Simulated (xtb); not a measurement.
xtb input (GFN2-xTB):

```bash
xtb mol.xyz --gfn 2 --sp --chrg -1 --uhf 0
```
mol.xyz:
```
6

C     -0.08701136    -1.63727742     0.02176407
C      0.65262971    -0.51621581     0.00122514
C      0.01484235     0.73074242    -0.00951478
H     -1.18730815    -1.67235484     0.03133492
H      0.38144000    -2.62489794     0.03057446
N     -0.38241372     1.83339395    -0.02039371
```

Output:

```
-----------------------------------------------------------
     |                   =====================                   |
     |                           x T B                           |
     |                   =====================                   |
     |                         S. Grimme                         |
     |          Mulliken Center for Theoretical Chemistry        |
     |                    University of Bonn                     |
      -----------------------------------------------------------

   xtb is free software: you can redistribute it and/or modify it under
   the terms of the GNU Lesser General Public License as published by
   the Free Software Foundation, either version 3 of the License, or
   (at your option) any later version.

   xtb is distributed in the hope that it will be useful,
   but WITHOUT ANY WARRANTY; without even the implied warranty of
   MERCHANTABILITY or FITNESS FOR A PARTICULAR PURPOSE.  See the
   GNU Lesser General Public License for more details.

   Cite this work as:
   * C. Bannwarth, E. Caldeweyher, S. Ehlert, A. Hansen, P. Pracht,
     J. Seibert, S. Spicher, S. Grimme, WIREs Comput. Mol. Sci., 2020, 11,
     e01493. DOI: 10.1002/wcms.1493

   for GFN2-xTB:
   * C. Bannwarth, S. Ehlert and S. Grimme., J. Chem. Theory Comput., 2019,
     15, 1652-1671. DOI: 10.1021/acs.jctc.8b01176
   for GFN1-xTB:
   * S. Grimme, C. Bannwarth, P. Shushkov, J. Chem. Theory Comput., 2017,
     13, 1989-2009. DOI: 10.1021/acs.jctc.7b00118
   for GFN0-xTB:
   * P. Pracht, E. Caldeweyher, S. Ehlert, S. Grimme, ChemRxiv, 2019, preprint.
     DOI: 10.26434/chemrxiv.8326202.v1
   for GFN-FF:
   * S. Spicher and S. Grimme, Angew. Chem. Int. Ed., 2020, 59, 15665-15673.
     DOI: 10.1002/anie.202004239

   for ALPB and GBSA implicit solvation:
   * S. Ehlert, M. Stahn, S. Spicher, S. Grimme, J. Chem. Theory Comput.,
     2021, 17, 4250-4261. DOI: 10.1021/acs.jctc.1c00471

   for ddCOSMO and CPCM-X implicit solvation:
   * M. Stahn, S. Ehlert, S. Grimme, J. Phys. Chem. A,
     2023, XX, XXXX-XXXX. DOI: 10.1021/acs.jpca.3c04382

   for DFT-D4:
   * E. Caldeweyher, C. Bannwarth and S. Grimme, J. Chem. Phys., 2017,
     147, 034112. DOI: 10.1063/1.4993215
   * E. Caldeweyher, S. Ehlert, A. Hansen, H. Neugebauer, S. Spicher,
     C. Bannwarth and S. Grimme, J. Chem. Phys., 2019, 150, 154122.
     DOI: 10.1063/1.5090222
   * E. Caldeweyher, J.-M. Mewes, S. Ehlert and S. Grimme, Phys. Chem. Chem. Phys.
     2020, 22, 8499-8512. DOI: 10.1039/D0CP00502A

   for sTDA-xTB:
   * S. Grimme and C. Bannwarth, J. Chem. Phys., 2016, 145, 054103.
     DOI: 10.1063/1.4959605

   in the mass-spec context:
   * V. Asgeirsson, C. Bauer and S. Grimme, Chem. Sci., 2017, 8, 4879.
[...]
        18                          1.3166032              35.8266
      -------------------------------------------------------------
                  HL-Gap            0.0821281 Eh            2.2348 eV
             Fermi-level           -0.0517985 Eh           -1.4095 eV

 SCC (total)                   0 d,  0 h,  0 min,  0.004 sec
 SCC setup                      ...        0 min,  0.000 sec (  3.052%)
 Dispersion                     ...        0 min,  0.000 sec (  1.798%)
 classical contributions        ...        0 min,  0.000 sec (  0.656%)
 integral evaluation            ...        0 min,  0.000 sec ( 10.843%)
 iterations                     ...        0 min,  0.002 sec ( 59.021%)
 molecular gradient             ...        0 min,  0.001 sec ( 20.437%)
 printout                       ...        0 min,  0.000 sec (  3.864%)

         :::::::::::::::::::::::::::::::::::::::::::::::::::::
         ::                     SUMMARY                     ::
         :::::::::::::::::::::::::::::::::::::::::::::::::::::
         :: total energy             -10.425587964137 Eh    ::
         :: gradient norm              0.033530631486 Eh/a0 ::
         :: HOMO-LUMO gap              2.234818763330 eV    ::
         ::.................................................::
         :: SCC energy               -10.618626276794 Eh    ::
         :: -> isotropic ES            0.141680132746 Eh    ::
         :: -> anisotropic ES          0.012348410041 Eh    ::
         :: -> anisotropic XC          0.015714273973 Eh    ::
         :: -> dispersion             -0.003265003145 Eh    ::
         :: repulsion energy           0.193038312657 Eh    ::
         :: add. restraining           0.000000000000 Eh    ::
         :: total charge              -1.000000000000 e     ::
         :::::::::::::::::::::::::::::::::::::::::::::::::::::

           -------------------------------------------------
          |                Property Printout                |
           -------------------------------------------------

    * Orbital Energies and Occupations

         #    Occupation            Energy/Eh            Energy/eV
      -------------------------------------------------------------
         1        2.0000           -0.3809217             -10.3654
         2        2.0000           -0.3687157             -10.0333
         3        2.0000           -0.3254674              -8.8564
         4        2.0000           -0.2728002              -7.4233
         5        2.0000           -0.2497635              -6.7964
         6        2.0000           -0.2256754              -6.1409
         7        2.0000           -0.2139263              -5.8212
         8        2.0000           -0.1730287              -4.7084
         9        2.0000           -0.1553144              -4.2263
        10        2.0000           -0.0928625              -2.5269 (HOMO)
        11                         -0.0107345              -0.2921 (LUMO)
        12                          0.0698396               1.9004
Note: The following floating-point exceptions are signalling: IEEE_DENORMAL
normal termination of xtb
        13                          0.1311030               3.5675
        14                          0.3483270               9.4785
        15                          0.3871890              10.5359
        16                          0.5481067              14.9147
        17                          0.7969220              21.6854
        18                          1.3166032              35.8266
      -------------------------------------------------------------
                  HL-Gap            0.0821281 Eh            2.2348 eV
             Fermi-level           -0.0517985 Eh           -1.4095 eV

     #   Z          covCN         q      C6AA      α(0)
     1   6 C        2.852    -0.080    30.005     8.978
     2   6 C        1.961    -0.286    39.810    10.189
     3   6 C        1.915     0.064    29.482     8.769
     4   1 H        0.923    -0.107     5.821     3.773
     5   1 H        0.924    -0.092     5.299     3.600
     6   7 N        0.911    -0.498    33.237     8.338

 Mol. C6AA /au·bohr⁶  :        765.418256
 Mol. C8AA /au·bohr⁸  :      18474.169569
 Mol. α(0) /au        :         43.646926

Wiberg/Mayer (AO) data.
largest (>0.10) Wiberg bond orders for each atom

 ---------------------------------------------------------------------------
     #   Z sym  total        # sym  WBO       # sym  WBO       # sym  WBO
 ---------------------------------------------------------------------------
     1   6 C    3.943 --     2 C    1.850     5 H    0.970     4 H    0.951
                             6 N    0.137
     2   6 C    3.370 --     1 C    1.850     3 C    1.307     6 N    0.187
     3   6 C    3.914 --     6 N    2.552     2 C    1.307
     4   1 H    0.989 --     1 C    0.951
     5   1 H    0.991 --     1 C    0.970
     6   7 N    2.887 --     3 C    2.552     2 C    0.187     1 C    0.137
 ---------------------------------------------------------------------------

Topologies differ in total number of bonds
Writing topology from bond orders to xtbtopo.mol

molecular dipole:
                 x           y           z       tot (Debye)
 q only:        0.196      -0.313       0.002
   full:       -0.149      -0.791       0.011       2.046
molecular quadrupole (traceless):
                xx          xy          yy          xz          yz          zz
 q only:        3.836       1.684      -9.597      -0.006       0.183       5.761
  q+dip:        3.277       3.080      -8.267      -0.025       0.145       4.990
   full:        3.128       3.603      -9.988      -0.015       0.187       6.860

           -------------------------------------------------
          | TOTAL ENERGY              -10.425587964137 Eh   |
          | GRADIENT NORM               0.033530631486 Eh/α |
          | HOMO-LUMO GAP               2.234818763330 eV   |
           -------------------------------------------------

------------------------------------------------------------------------
------------------------------------------------------------------------
 total:
 SCF:
```
